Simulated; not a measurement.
**SiF+ (triplet): one geometry, many settings at distance Si1–F2 = 1.555 Å**

What do other methods and options give for SiF+ (triplet) at this geometry, and how long do they take?

Method: the settings change from run to run; program: unnamed code, Gaussian basis.

29 further runs of the same task are left out: 9 for a known fault of the program, 14 that didn't finish, 6 set aside as unsound or not needed.

### 1 What is computed

The geometry derives from a PBE0/def2-TZVP stationary point (not a proven minimum). One bond is set to the value named and the two fragments are kept rigid.

2 atoms, charge 1, spin multiplicity 3.

Atoms are counted from 1 here; the program's logs count them from 0.

Bond lengths: Si1–F2 1.555 Å.

### 2 HF/6-31G

in.yaml reads:

```yaml
crystal:
  periodic: [false, false, false]
  atoms:
    - {symbol: Si, position_ang: [0.000000, 0.000000, 0.000000]}
    - {symbol: F, position_ang: [0.000000, 0.000000, 1.554800]}
basis:
  gaussian: {orbitals: 6-31G}
total_charge: 1
magnetization: {spin_polarized: true, initial_magnetization: 2}
hamiltonian: {xc: hf}
accuracy: high
output: {orbitals: {seedname: orbitals}}
```

Command:

```console
$ dft run in.yaml --threads 1 --pin off --events-out ev --progress --plain --max-ram 2393MiB
```

Standard output:

```text
Functional definition: HF
  name "HF"
  cite "Fock, Z. Phys. 61, 126 (1930) doi:10.1007/BF01340294"
  parent pbe
  exchange = exact_x
  correlation = 0
402 factors; integrals over basis functions are off by at most 4.1e-9 eV
mean field evaluation 1: about -10547.5235 eV, gradient 4.4e1 eV
mean field evaluation 2: about -10547.6917 eV, gradient 4.4e1 eV
mean field evaluation 4: about -10554.5711 eV, gradient 2.4e0 eV
mean field evaluation 8: about -10554.7145 eV, gradient 3.5e-1 eV
mean field evaluation 16: about -10554.7172 eV, gradient 4.1e-5 eV
mean field evaluation 32: about -10551.3757 eV, gradient 5.6e-1 eV
mean field evaluation 64: about -10547.6210 eV, gradient 3.8e0 eV
mean field -10554.71719311 eV, -387.8787026027 hartree, gradient 2.8e-8 eV, S^2 2.003977; 1 other end points of the search recorded, 0 dependent functions left out
reference -10554.71719311 eV, -387.8787026027 hartree; 12, 10 occupied and 10, 12 virtual orbitals, 402 factors
Total energy: -10554.71719311 eV, -387.8787026027 hartree
```

Wall time 0.22 s (1 thread of Arm Neoverse V2, shared host).

From the report: ⟨S²⟩ of the determinant 2.004 (pure triplet: 2.00).

### 3 CASSCF(4,7)/6-31G

in.yaml reads:

```yaml
crystal:
  periodic: [false, false, false]
  atoms:
    - {symbol: Si, position_ang: [0.000000, 0.000000, 0.000000]}
    - {symbol: F, position_ang: [0.000000, 0.000000, 1.554800]}
basis:
  gaussian: {orbitals: 6-31G}
total_charge: 1
magnetization: {spin_polarized: false, initial_magnetization: 2}
correlation: {active_space: {window: {electrons: 4, orbitals: 7}}}
```

The command is unchanged.

Standard output (excerpt; [...] marks lines left out):

```text
Functional definition: HF
  name "HF"
  cite "Fock, Z. Phys. 61, 126 (1930) doi:10.1007/BF01340294"
  parent pbe
[...]
215 factors; integrals over basis functions are off by at most 1.7e-4 eV
[...]
mean field -10554.68376793 eV, -387.8774742498 hartree, gradient 1.8e-6 eV, S^2 2.000000; 8 other end points of the search recorded, 0 dependent functions left out
reference -10554.68376793 eV, -387.8774742498 hartree; 12, 10 occupied and 10, 12 virtual orbitals, 215 factors
state -10555.37397126 eV, -387.9028387542 hartree
Total energy: -10555.37397126 eV, -387.9028387542 hartree
```

Wall time 1.2 s (1 thread of Arm Neoverse V2, shared host).

From the report: 441 determinants; active occupations 1.97, 1.00, 1.00, 0.02, 0.01, 0.00, 0.00.

### 4 MP2 on UHF/6-31G

in.yaml reads:

```yaml
crystal:
  periodic: [false, false, false]
  atoms:
    - {symbol: Si, position_ang: [0.000000, 0.000000, 0.000000]}
    - {symbol: F, position_ang: [0.000000, 0.000000, 1.554800]}
basis:
  gaussian: {orbitals: 6-31G}
total_charge: 1
magnetization: {spin_polarized: true, initial_magnetization: 2}
correlation: {method: mp2, electrons: all}
```

Launched as before.

Standard output:

```text
Functional definition: HF
  name "HF"
  cite "Fock, Z. Phys. 61, 126 (1930) doi:10.1007/BF01340294"
  parent pbe
  exchange = exact_x
  correlation = 0
215 factors; integrals over basis functions are off by at most 1.7e-4 eV
mean field evaluation 1: about -10547.5486 eV, gradient 4.4e1 eV
mean field evaluation 2: about -10547.7049 eV, gradient 4.4e1 eV
mean field evaluation 4: about -10554.5744 eV, gradient 2.4e0 eV
mean field evaluation 8: about -10554.7142 eV, gradient 3.5e-1 eV
mean field evaluation 16: about -10554.7169 eV, gradient 3.8e-5 eV
mean field evaluation 32: about -10546.9482 eV, gradient 3.1e1 eV
mean field evaluation 64: about -10551.4510 eV, gradient 2.5e-1 eV
mean field evaluation 96: about -10547.5082 eV, gradient 1.4e1 eV
mean field -10554.71694769 eV, -387.8786935836 hartree, gradient 3.5e-6 eV, S^2 2.003977; 8 other end points of the search recorded, 0 dependent functions left out
reference -10554.71694769 eV, -387.8786935836 hartree; 12, 10 occupied and 10, 12 virtual orbitals, 215 factors
second order -4.07911606 eV of doubles, -0.00000000 eV of singles
Total energy: -10558.79606376 eV, -388.0285983341 hartree
```

Run time: 0.24 s. Hardware: 1 thread of Arm Neoverse V2, shared host.

From the report: ⟨S²⟩ of the determinant 2.004 (pure triplet: 2.00).

### 5 MRCISD+Q(relaxed)(6,5)/6-31G

in.yaml reads:

```yaml
crystal:
  periodic: [false, false, false]
  atoms:
    - {symbol: Si, position_ang: [0.000000, 0.000000, 0.000000]}
    - {symbol: F, position_ang: [0.000000, 0.000000, 1.554800]}
basis:
  gaussian: {orbitals: 6-31G}
total_charge: 1
magnetization: {spin_polarized: false, initial_magnetization: 2}
correlation: {method: fic_mrcisd_q_relaxed, electrons: valence, active_space: {window: {electrons: 6, orbitals: 5}, states: [{multiplicity: 3, weights: [0.5, 1, 0.5]}], root: 0}}
accuracy: high
```

Same command.

Standard output (excerpt; [...] marks lines left out):

```text
Functional definition: HF
  name "HF"
  cite "Fock, Z. Phys. 61, 126 (1930) doi:10.1007/BF01340294"
  parent pbe
[...]
402 factors; integrals over basis functions are off by at most 4.1e-9 eV
[...]
mean field -10554.68401405 eV, -387.8774832944 hartree, gradient 3.0e-8 eV, S^2 2.000000; 8 other end points of the search recorded, 0 dependent functions left out
reference -10554.68401405 eV, -387.8774832944 hartree; 12, 10 occupied and 10, 12 virtual orbitals, 402 factors
state -10554.50295770 eV, -387.8708295966 hartree
state -10554.50295770 eV, -387.8708295966 hartree
state -10550.78391083 eV, -387.7341571446 hartree
contracted CI cycle   1: correlation 0.00000000 eV, 0.0000000000 hartree, residual 2.10e1 eV
contracted CI cycle   2: correlation -3.81999551 eV, -0.1403822459 hartree, residual 3.69e0 eV
[...]
contracted CI cycle  13: correlation -3.87026305 eV, -0.1422295439 hartree, residual 1.59e-4 eV
contracted CI cycle  14: correlation -3.87026305 eV, -0.1422295439 hartree, residual 7.30e-5 eV
contracted CI cycle  15: correlation -3.87026305 eV, -0.1422295439 hartree, residual 2.49e-5 eV
contracted CI cycle  16: correlation -3.87026305 eV, -0.1422295439 hartree, residual 7.89e-6 eV
contracted CI cycle  17: correlation -3.87026305 eV, -0.1422295439 hartree, residual 2.29e-6 eV
contracted CI cycle  18: correlation -3.87026305 eV, -0.1422295439 hartree, residual 7.20e-7 eV
contracted CI cycle  19: correlation -3.87026305 eV, -0.1422295439 hartree, residual 1.89e-7 eV
state -10550.78391083 eV, -387.7341571446 hartree; corrected -10554.91586365 eV, -387.8860036102 hartree
an earlier search ended where averaged states of different weights were degenerate, so these states were given the mean of their weights and the orbitals were optimised with it
Total energy: -10558.76954944 eV, -388.0276239510 hartree
```

It took 1.3 s on 1 thread of Arm Neoverse V2, shared host.

From the report: 24 determinants; active occupations (of the averaged states) 1.86, 1.86, 1.24, 0.52, 0.52.

### 6 HF/cc-pVDZ

in.yaml reads:

```yaml
crystal:
  periodic: [false, false, false]
  atoms:
    - {symbol: Si, position_ang: [0.000000, 0.000000, 0.000000]}
    - {symbol: F, position_ang: [0.000000, 0.000000, 1.554800]}
basis:
  gaussian: {orbitals: cc-pVDZ}
total_charge: 1
magnetization: {spin_polarized: true, initial_magnetization: 2}
hamiltonian: {xc: hf}
accuracy: high
scf: {lower_state_search: off}
output: {forces: true, orbitals: {seedname: orbitals}}
```

Launched as before.

Standard output (excerpt; [...] marks lines left out):

```text
Functional definition: HF
  name "HF"
  cite "Fock, Z. Phys. 61, 126 (1930) doi:10.1007/BF01340294"
  parent pbe
[...]
590 factors; integrals over basis functions are off by at most 2.8e-9 eV
[...]
mean field -10556.88417490 eV, -387.9583377145 hartree, gradient 5.3e-8 eV, S^2 2.003380; 0 other end points of the search recorded, 0 dependent functions left out
[...]
reference -10556.88417490 eV, -387.9583377145 hartree; 12, 10 occupied and 20, 22 virtual orbitals, 590 factors
Total energy: -10556.88417490 eV, -387.9583377145 hartree
Atom 0 at     0.000000     0.000000     0.000000 Å, force    -0.000000     0.000000    -1.533531 eV/Å
Atom 1 at     0.000000     0.000000     1.554800 Å, force     0.000000    -0.000000     1.533531 eV/Å
Dipole moment:    -0.000000     0.000000    -0.967645 e Å
Checks for a lower state left out: stability, starts, cluster_reference, orbital_swaps, neighbouring_geometries, increment
```

Wall time 0.36 s (1 thread of Arm Neoverse V2, shared host).

From the report: ⟨S²⟩ of the determinant 2.003 (pure triplet: 2.00).

### 7 BCCD on UHF/def2-SVPD

in.yaml reads:

```yaml
crystal:
  periodic: [false, false, false]
  atoms:
    - {symbol: Si, position_ang: [0.000000, 0.000000, 0.000000]}
    - {symbol: F, position_ang: [0.000000, 0.000000, 1.554800]}
basis:
  gaussian: {orbitals: def2-SVPD}
total_charge: 1
magnetization: {spin_polarized: true, initial_magnetization: 2}
correlation: {method: bccd, electrons: outside_noble_gas}
scf: {lower_state_search: light}
```

Same command.

Standard output (excerpt; [...] marks lines left out):

```text
Functional definition: HF
  name "HF"
  cite "Fock, Z. Phys. 61, 126 (1930) doi:10.1007/BF01340294"
  parent pbe
[...]
451 factors; integrals over basis functions are off by at most 9.0e-4 eV
[...]
mean field -10552.43357095 eV, -387.7947810360 hartree, gradient 1.7e-6 eV, S^2 2.002730; 8 other end points of the search recorded, 0 dependent functions left out
determinant -10552.43357095 eV, -387.7947810360 hartree, with singles and doubles -10558.77861661 eV, -388.0279571633 hartree
determinant -10548.61073907 eV, -387.6542945556 hartree, with singles and doubles -10554.47737362 eV, -387.8698893990 hartree
determinant -10548.35615779 eV, -387.6449388662 hartree, with singles and doubles -10554.23573347 eV, -387.8610092871 hartree
6 core orbitals not correlated: weight in the atoms' cores, before any rotation towards them, 1.000 or more for the frozen orbitals, at most 0.000 for the correlated occupied ones
reference -10552.43357095 eV, -387.7947810360 hartree; 6, 4 occupied and 35, 37 virtual orbitals, 451 factors
second order -6.23618281 eV of doubles, -0.00000000 eV of singles
cycle   1  -6.31757452 eV  change   -1.2e-1 eV  update   2.6e-2
[...]
cycle  10  -6.33513422 eV  change    8.4e-7 eV  update   7.3e-6
Total energy: -10558.76870516 eV, -388.0275929243 hartree
```

Wall time 2.3 s (1 thread of Arm Neoverse V2, shared host).

From the report: ⟨S²⟩ of the determinant 2.003 (pure triplet: 2.00); correlation -6.3351 eV; largest double amplitude 0.03.

### 8 BCCD/6-31G

in.yaml reads:

```yaml
crystal:
  periodic: [false, false, false]
  atoms:
    - {symbol: Si, position_ang: [0.000000, 0.000000, 0.000000]}
    - {symbol: F, position_ang: [0.000000, 0.000000, 1.554800]}
basis:
  gaussian: {orbitals: 6-31G}
total_charge: 1
magnetization: {spin_polarized: false, initial_magnetization: 2}
hamiltonian: {xc: {name: PBE0}}
correlation: {method: bccd, electrons: all}
accuracy: high
```

Launched as before.

Standard output (excerpt; [...] marks lines left out):

```text
Functional definition: PBE0
  name "PBE0"
  cite "Adamo & Barone, J. Chem. Phys. 110, 6158 (1999) doi:10.1063/1.478522"
  cite "Perdew, Burke & Ernzerhof, Phys. Rev. Lett. 77, 3865 (1996) doi:10.1103/PhysRevLett.77.3865"
  parent pbe
[...]
402 factors; integrals over basis functions are off by at most 4.1e-9 eV
[...]
mean field -10573.49078830 eV, -388.5686195007 hartree, gradient 7.5e-9 eV, S^2 2.000000; 0 other end points of the search recorded, 0 dependent functions left out
[...]
reference -10554.28999392 eV, -387.8630033219 hartree; 12, 10 occupied and 10, 12 virtual orbitals, 402 factors
second order -4.53224952 eV of doubles, -0.35712455 eV of singles
cycle   1  -4.17330837 eV  change    6.9e-1 eV  update   1.2e-1
[...]
cycle  21  -4.48302347 eV  change   -2.1e-9 eV  update   2.3e-9
Total energy: -10558.77301739 eV, -388.0277513958 hartree
```

Wall time 2.1 s (1 thread of Arm Neoverse V2, shared host).

From the report: correlation -4.4830 eV; largest double amplitude 0.04.

### 9 CCSD on ROHF/6-31G

Edit in.yaml of step 8 so:

```diff
@@ -9,4 +9,2 @@
 magnetization: {spin_polarized: false, initial_magnetization: 2}
-hamiltonian: {xc: {name: PBE0}}
-correlation: {method: bccd, electrons: all}
-accuracy: high
+correlation: {method: ccsd, electrons: outside_noble_gas}
```

Launched as before.

Standard output (excerpt; [...] marks lines left out):

```text
Functional definition: HF
  name "HF"
  cite "Fock, Z. Phys. 61, 126 (1930) doi:10.1007/BF01340294"
  parent pbe
[...]
215 factors; integrals over basis functions are off by at most 1.7e-4 eV
[...]
mean field -10554.68376793 eV, -387.8774742498 hartree, gradient 1.8e-6 eV, S^2 2.000000; 8 other end points of the search recorded, 0 dependent functions left out
[...]
determinant -10554.68376793 eV, -387.8774742498 hartree, with singles and doubles -10558.68945217 eV, -388.0246804305 hartree
determinant -10551.57429943 eV, -387.7632033900 hartree, with singles and doubles -10554.77587706 eV, -387.8808591978 hartree
determinant -10551.36283912 eV, -387.7554323670 hartree, with singles and doubles -10554.57554860 eV, -387.8734972629 hartree
6 core orbitals not correlated: weight in the atoms' cores, before any rotation towards them, 1.000 or more for the frozen orbitals, at most 0.000 for the correlated occupied ones
reference -10554.68376793 eV, -387.8774742498 hartree; 6, 4 occupied and 10, 12 virtual orbitals, 215 factors
second order -3.96063706 eV of doubles, -0.01722587 eV of singles
cycle   1  -4.00628480 eV  change   -6.0e-4 eV  update   6.5e-4
[...]
cycle   7  -4.00667359 eV  change    2.9e-7 eV  update   3.6e-6
Total energy: -10558.69044151 eV, -388.0247167882 hartree
```

Run time: 0.7 s. Hardware: 1 thread of Arm Neoverse V2, shared host.

From the report: correlation -4.0067 eV; T1 0.028; largest double amplitude 0.04.

### 10 CCSDT(Q)/B on ROHF/6-31G

Edit in.yaml of step 9 so:

```diff
@@ -9,2 +9,4 @@
 magnetization: {spin_polarized: false, initial_magnetization: 2}
-correlation: {method: ccsd, electrons: outside_noble_gas}
+correlation: {method: ccsdt_q_b, electrons: outside_noble_gas, diis_vectors: 1}
+accuracy: high
+scf: {lower_state_search: off}
```

The command is unchanged.

Standard output (excerpt; [...] marks lines left out):

```text
Functional definition: HF
  name "HF"
  cite "Fock, Z. Phys. 61, 126 (1930) doi:10.1007/BF01340294"
  parent pbe
[...]
402 factors; integrals over basis functions are off by at most 4.1e-9 eV
[...]
mean field -10554.68401405 eV, -387.8774832944 hartree, gradient 3.0e-8 eV, S^2 2.000000; 0 other end points of the search recorded, 0 dependent functions left out
6 core orbitals not correlated: weight in the atoms' cores, before any rotation towards them, 1.000 or more for the frozen orbitals, at most 0.000 for the correlated occupied ones
reference -10554.68401405 eV, -387.8774832944 hartree; 6, 4 occupied and 10, 12 virtual orbitals, 402 factors
second order -3.96069231 eV of doubles, -0.01722559 eV of singles
cycle   1  -3.77592445 eV  change    2.0e-1 eV  update   9.3e-2
[...]
cycle  51  -4.10884597 eV  change   5.5e-10 eV  update  9.3e-10
perturbative correction -0.00808326 eV, -0.0002970542 hartree
Total energy: -10558.80094327 eV, -388.0287776529 hartree
Checks for a lower state left out: stability, starts, cluster_reference, orbital_swaps, neighbouring_geometries, increment
```

Run time: 3.7 s. Hardware: 1 thread of Arm Neoverse V2, shared host.

From the report: correlation -4.1169 eV; T1 0.027; largest double amplitude 0.05.

### 11 The runs in one table

Where basis and cores are those of an earlier FCI/6-31G run (-10558.8018 eV), and the state is the same kind, the miss against it is given.

```
                                                   level         correlated  functions  energy (eV)  from FCI (meV)    time
                                                HF/6-31G                            22  -10554.7172          4084.6  0.22 s
                                       CASSCF(4,7)/6-31G                            22  -10555.3740          3427.8   1.2 s
                                        MP2 on UHF/6-31G                all         22  -10558.7961                  0.24 s
MRCISD+Q(relaxed)(6,5)/6-31G (lowest root of an average)            valence         22  -10558.7695                   1.3 s
                                              HF/cc-pVDZ                            32  -10556.8842                  0.36 s
                                   BCCD on UHF/def2-SVPD  outside noble gas         47  -10558.7687                   2.3 s
                           BCCD/6-31G (on PBE0 orbitals)                all         22  -10558.7730                   2.1 s
                                      CCSD on ROHF/6-31G  outside noble gas         22  -10558.6904           111.4   0.7 s
                                CCSDT(Q)/B on ROHF/6-31G  outside noble gas         22  -10558.8009             0.9   3.7 s
```

### 12 Summary of results

| quantity | value |
| --- | --- |
| runs | 9 |
| quickest | HF/6-31G, 0.22 s |
| slowest | CCSDT(Q)/B on ROHF/6-31G, 3.7 s |

Total energies in different bases, with other cores or another treatment of relativity can't be set against each other. CCSDT(Q)/B on ROHF/6-31G took 17 times as long as HF/6-31G; the jobs differ in more than the method. Among the correlated runs with a miss given, it spans +1 to +111 meV. Hartree-Fock, CASSCF and CASCI lack dynamic correlation by design.
